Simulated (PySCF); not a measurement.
PySCF input (BP86/def2-TZVPD):

```python
from pyscf import gto, scf, dft

mol = gto.M(
    atom='''
    O    -0.22489627    1.19921299   -0.07691899
    C    -0.43632120    0.02838055   -0.00994382
    N     0.41790027   -0.99734550    0.06832224
    H     0.07146814   -1.93733424    0.11876215
    H     1.42032731   -0.84523444    0.07799705
    ''',
    basis='def2-tzvpd',
    charge=0,
    spin=1,
    verbose=4,
)

mf = dft.UKS(mol, xc='bp86').density_fit(auxbasis='def2-universal-jkfit')
mf.grids.level = 3
mf.conv_tol = 1e-9
mf.max_cycle = 100
mf.max_memory = 1500
mf.kernel()
if not mf.converged:
    mf = mf.newton()
    mf.kernel(mf.make_rdm1())
for _ in range(2):
    mo, _, stable, _ = mf.stability(return_status=True)
    if stable:
        break
    mf.kernel(mf.make_rdm1(mo, mf.mo_occ))
mf.analyze()
```

Output:

```
PySCF version 2.14.0

[INPUT] verbose = 4
[INPUT] num. atoms = 5
[INPUT] num. electrons = 23
[INPUT] charge = 0
[INPUT] spin (= nelec alpha-beta = 2S) = 1
[INPUT] symmetry False subgroup None
[INPUT] Mole.unit = angstrom
[INPUT] Symbol           X                Y                Z      unit          X                Y                Z       unit  Magmom
[INPUT]  1 O     -0.224896270000   1.199212990000  -0.076918990000 AA   -0.424992356736   2.266184116121  -0.145355824878 Bohr   0.0
[INPUT]  2 C     -0.436321200000   0.028380550000  -0.009943820000 AA   -0.824527570342   0.053631466765  -0.018791096432 Bohr   0.0
[INPUT]  3 N      0.417900270000  -0.997345500000   0.068322240000 AA    0.789717057682  -1.884709846567   0.129110321817 Bohr   0.0
[INPUT]  4 H      0.071468140000  -1.937334240000   0.118762150000 AA    0.135055211232  -3.661031125342   0.224427937465 Bohr   0.0
[INPUT]  5 H      1.420327310000  -0.845234440000   0.077997050000 AA    2.684029623140  -1.597261602650   0.147393063024 Bohr   0.0

nuclear repulsion = 64.5683606638978
number of shells = 50
number of NR pGTOs = 181
number of NR cGTOs = 132
basis = def2-tzvpd
ecp = {}

******** <class 'pyscf.df.df_jk.DFUKS'> ********
method = DFUKS
initial guess = minao
damping factor = 0
level_shift factor = 0
DIIS = <class 'pyscf.scf.diis.CDIIS'>
diis_start_cycle = 1
diis_space = 8
diis_damp = 0
SCF conv_tol = 1e-09
SCF conv_tol_grad = None
SCF max_cycles = 100
direct_scf = False
number electrons alpha = 12  beta = 11
XC library pyscf.dft.libxc version 7.1.2
    S. Lehtola, C. Steigemann, M. J. T. Oliveira, and M. A. L. Marques,  SoftwareX 7, 1–5 (2018)
XC functionals = bp86
    A. D. Becke,  Phys. Rev. A 38, 3098 (1988)
    J. P. Perdew,  Phys. Rev. B 33, 8822 (1986)
    J. P. Perdew,  Phys. Rev. B 34, 7406–7406 (1986)
radial grids:
    Treutler-Ahlrichs [JCP 102, 346 (1995); DOI:10.1063/1.469408] (M4) radial grids

becke partition: Becke, JCP 88, 2547 (1988); DOI:10.1063/1.454033
pruning grids: <function nwchem_prune>
grids dens level: 3
symmetrized grids: False
atomic radii adjust function: <function treutler_atomic_radii_adjust>
small_rho_cutoff = 0
Set gradient conv threshold to 3.16228e-05
tot grids = 61720
init E= -169.682596271667
  alpha nocc = 12  HOMO = -0.193075496313934  LUMO = -0.0568567894563792
  beta  nocc = 11  HOMO = -0.325774136019195  LUMO = -0.193075496313941

WARN: HOMO -0.193075496313934 >= LUMO -0.193075496313941

[...]
  beta  nocc = 11  HOMO = -0.271128096173435  LUMO = -0.116689011093751
  HOMO = -0.175570728412  LUMO = -0.116689011094  gap/eV = 1.60225
Extra cycle  E= -169.318977080167  delta_E= -6.03e-12  |g|= 8.47e-06  |ddm|= 1.09e-05
converged SCF energy = -169.318977080167  <S^2> = 0.75225512  2S+1 = 2.0022538
uhf_internal: lowest eigs of H = [0.40804366 0.4247304  0.45980497]
<class 'pyscf.df.df_jk.DFUKS'> wavefunction is stable in the internal stability analysis
**** SCF Summaries ****
Total Energy =                        -169.318977080166974
Nuclear Repulsion Energy =              64.568360663897849
One-electron Energy =                 -357.689654024416200
Two-electron Energy =                  123.802316280351363
Two-electron Coulomb Energy =          145.440691520456852
DFT Exchange-Correlation Energy =      -21.638375240105489
HOMO-LUMO gap [eV] =                     1.602253139455253
**** MO energy ****
                             alpha | beta                alpha | beta
MO #1   energy= -18.7930954606475  | -18.7858518730597  occ= 1 | 1
MO #2   energy= -14.0545912150354  | -14.0524682862984  occ= 1 | 1
MO #3   energy= -9.99915508926278  | -9.99050135128636  occ= 1 | 1
MO #4   energy= -0.996043280597711 | -0.98394755121328  occ= 1 | 1
MO #5   energy= -0.864626547979295 | -0.857887300141314 occ= 1 | 1
MO #6   energy= -0.571608409565894 | -0.560612904078209 occ= 1 | 1
MO #7   energy= -0.520906291840369 | -0.514375695453456 occ= 1 | 1
MO #8   energy= -0.431767534840823 | -0.417299106201281 occ= 1 | 1
MO #9   energy= -0.393662717914733 | -0.385538035371393 occ= 1 | 1
MO #10  energy= -0.354436448248752 | -0.321911175213579 occ= 1 | 1
MO #11  energy= -0.274251380448273 | -0.271128096173435 occ= 1 | 1
MO #12  energy= -0.175570728411554 | -0.116689011093751 occ= 1 | 0
MO #13  energy= -0.0268208518579462 | -0.00828866542898492 occ= 0 | 0
MO #14  energy= -0.0138697061373535 | -0.00769574532350362 occ= 0 | 0
MO #15  energy= 0.0274670472223035 | 0.0346746748974477 occ= 0 | 0
MO #16  energy= 0.0457972566937788 | 0.0490625045603627 occ= 0 | 0
MO #17  energy= 0.0698103243915456 | 0.0713826263186563 occ= 0 | 0
MO #18  energy= 0.0837741420463749 | 0.0899087804714238 occ= 0 | 0
MO #19  energy= 0.0907856760445747 | 0.0948394032369656 occ= 0 | 0
MO #20  energy= 0.103900304865901  | 0.107331023162857  occ= 0 | 0
MO #21  energy= 0.131102153004517  | 0.131696968605537  occ= 0 | 0
MO #22  energy= 0.136446706147586  | 0.140116057516716  occ= 0 | 0
MO #23  energy= 0.146634627115004  | 0.150634510711622  occ= 0 | 0
MO #24  energy= 0.164787359834522  | 0.167944330606154  occ= 0 | 0
MO #25  energy= 0.207301788869579  | 0.212995681167058  occ= 0 | 0
MO #26  energy= 0.227756574278348  | 0.234828258363518  occ= 0 | 0
MO #27  energy= 0.24386562505183   | 0.247228821571278  occ= 0 | 0
MO #28  energy= 0.249205519628152  | 0.256686271665179  occ= 0 | 0
MO #29  energy= 0.258898062890437  | 0.268083143349586  occ= 0 | 0
MO #30  energy= 0.291334293402796  | 0.298725805409047  occ= 0 | 0
MO #31  energy= 0.294214880371638  | 0.300503806033319  occ= 0 | 0
MO #32  energy= 0.312701135412106  | 0.317821471952681  occ= 0 | 0
MO #33  energy= 0.323300910550214  | 0.325886415083093  occ= 0 | 0
MO #34  energy= 0.324253487656919  | 0.331090101195709  occ= 0 | 0
MO #35  energy= 0.349106459453569  | 0.367384838976184  occ= 0 | 0
MO #36  energy= 0.368374365668892  | 0.371602311935353  occ= 0 | 0
MO #37  energy= 0.391214592759869  | 0.401081476070913  occ= 0 | 0
MO #38  energy= 0.398586346200775  | 0.401709358599768  occ= 0 | 0
MO #39  energy= 0.406581977185564  | 0.412254551806418  occ= 0 | 0
MO #40  energy= 0.420828885841978  | 0.424369731276863  occ= 0 | 0
MO #41  energy= 0.446966325239202  | 0.452005032697063  occ= 0 | 0
MO #42  energy= 0.467265328177572  | 0.474859377992647  occ= 0 | 0
MO #43  energy= 0.494795653297096  | 0.501442329280455  occ= 0 | 0
MO #44  energy= 0.496425852116606  | 0.505622427552276  occ= 0 | 0
MO #45  energy= 0.521513953237182  | 0.523327017680081  occ= 0 | 0
MO #46  energy= 0.59974264445199   | 0.60567967804125   occ= 0 | 0
MO #47  energy= 0.604866269135117  | 0.617540137908157  occ= 0 | 0
MO #48  energy= 0.617680689134156  | 0.61893494121078   occ= 0 | 0
MO #49  energy= 0.637658377496653  | 0.642518952547118  occ= 0 | 0
MO #50  energy= 0.679071449559968  | 0.688408238212874  occ= 0 | 0
MO #51  energy= 0.693207255908114  | 0.699101600090869  occ= 0 | 0
MO #52  energy= 0.769884159558568  | 0.778621953721583  occ= 0 | 0
MO #53  energy= 0.812613260838244  | 0.816265300117927  occ= 0 | 0
MO #54  energy= 0.829921233495136  | 0.834889706623829  occ= 0 | 0
MO #55  energy= 0.834152313601329  | 0.840321880857634  occ= 0 | 0
MO #56  energy= 0.863843171261232  | 0.874081277498371  occ= 0 | 0
MO #57  energy= 0.869162481562396  | 0.885686472018859  occ= 0 | 0
MO #58  energy= 0.9174437020916    | 0.925830357463735  occ= 0 | 0
MO #59  energy= 0.958028080066242  | 0.979881551942544  occ= 0 | 0
MO #60  energy= 1.01644210494031   | 1.02608105282648   occ= 0 | 0
MO #61  energy= 1.07638675048828   | 1.08382074895928   occ= 0 | 0
MO #62  energy= 1.19430982376231   | 1.20479148606758   occ= 0 | 0
MO #63  energy= 1.23254028900448   | 1.2351003803034    occ= 0 | 0
MO #64  energy= 1.23258517659903   | 1.25193144605494   occ= 0 | 0
MO #65  energy= 1.32850346785117   | 1.34118988857156   occ= 0 | 0
MO #66  energy= 1.38073132135213   | 1.38779474165583   occ= 0 | 0
MO #67  energy= 1.47692964194743   | 1.49939453697266   occ= 0 | 0
MO #68  energy= 1.52676824952192   | 1.54023741992399   occ= 0 | 0
MO #69  energy= 1.58167147425416   | 1.61496541136903   occ= 0 | 0
MO #70  energy= 1.62545920884576   | 1.64108675058293   occ= 0 | 0
MO #71  energy= 1.69074539959284   | 1.70238644046811   occ= 0 | 0
MO #72  energy= 1.69271527330833   | 1.70469903261766   occ= 0 | 0
MO #73  energy= 1.80925502655208   | 1.81700669182101   occ= 0 | 0
MO #74  energy= 1.82028368231806   | 1.82860660193848   occ= 0 | 0
MO #75  energy= 1.8326760183089    | 1.83931323745496   occ= 0 | 0
MO #76  energy= 1.9166578445965    | 1.92425617154126   occ= 0 | 0
MO #77  energy= 1.9544150733323    | 1.97170144719017   occ= 0 | 0
MO #78  energy= 2.02156783229584   | 2.02928646187761   occ= 0 | 0
MO #79  energy= 2.0797325690133    | 2.09119593121757   occ= 0 | 0
MO #80  energy= 2.10890115790366   | 2.11375007620099   occ= 0 | 0
MO #81  energy= 2.2568263532229    | 2.2660498666465    occ= 0 | 0
MO #82  energy= 2.26492964185389   | 2.26771958255762   occ= 0 | 0
MO #83  energy= 2.4106240054291    | 2.42464950423226   occ= 0 | 0
MO #84  energy= 2.51406195446284   | 2.52584289619921   occ= 0 | 0
MO #85  energy= 2.5367486257647    | 2.54582103426063   occ= 0 | 0
MO #86  energy= 2.63418727996243   | 2.64708783644353   occ= 0 | 0
MO #87  energy= 2.69529256753937   | 2.71544017242123   occ= 0 | 0
MO #88  energy= 2.73872963397246   | 2.75733841759891   occ= 0 | 0
MO #89  energy= 2.75333664537279   | 2.76604208307135   occ= 0 | 0
MO #90  energy= 2.77651995812939   | 2.79183018035201   occ= 0 | 0
MO #91  energy= 2.94897028837027   | 2.9749062340111    occ= 0 | 0
MO #92  energy= 2.99159092276297   | 3.01716433754328   occ= 0 | 0
MO #93  energy= 3.02350778487223   | 3.04546305577247   occ= 0 | 0
MO #94  energy= 3.0444555541874    | 3.08267162041701   occ= 0 | 0
MO #95  energy= 3.07807367744524   | 3.10587414998248   occ= 0 | 0
MO #96  energy= 3.09375895629695   | 3.12670180249037   occ= 0 | 0
MO #97  energy= 3.15886413116514   | 3.1806161077641    occ= 0 | 0
MO #98  energy= 3.22512296821892   | 3.24129895359376   occ= 0 | 0
MO #99  energy= 3.3869633919515    | 3.40114903947409   occ= 0 | 0
MO #100 energy= 3.48131087794155   | 3.49277505065061   occ= 0 | 0
MO #101 energy= 3.58972959356635   | 3.60356196843969   occ= 0 | 0
MO #102 energy= 3.60896721242725   | 3.62472187629249   occ= 0 | 0
MO #103 energy= 3.75015323269391   | 3.77514517361056   occ= 0 | 0
MO #104 energy= 4.09876514733083   | 4.12038887232539   occ= 0 | 0
[...]
```

It need not be the lowest isomer of its formula.
